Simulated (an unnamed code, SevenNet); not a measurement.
**Ladder of methods for the c axis length of 2H MoTe2**

Reference value: 13.974 Å (measured, 300 K, no zero-point or thermal correction; as tabulated in arXiv:1605.07067).

Problem. Put these levels in order of the c axis length that they give for 2H MoTe2, smallest first: PBEsol (unnamed code), SevenNet-l3i5 (SevenNet), r²SCAN (unnamed code).

Solution. PBEsol (14.004 Å), r²SCAN (14.731 Å), SevenNet-l3i5 (15.237 Å)

Differences against the reference: SevenNet-l3i5 +9.04 %, PBEsol +0.21 %, r²SCAN +5.42 %.

The reference has no zero-point or thermal correction, while the calculations are for a static lattice, so the differences are not the levels' errors alone. A static lattice is as a rule a little smaller than the measured one.  r²SCAN, PBEsol: the cell comes from a level without a dispersion term, which matters for the spacing of layers, chains or molecules. Cutoffs differ between the levels. The unnamed code's density-functional and Hartree–Fock values are scalar-relativistic unless marked +SOC, with PAW data made under PBE.

SevenNet-l3i5 is a machine-learned potential trained on PBE and PBE+U data, which have no dispersion term either and may include this solid.

Differences are worked out from the printed values.
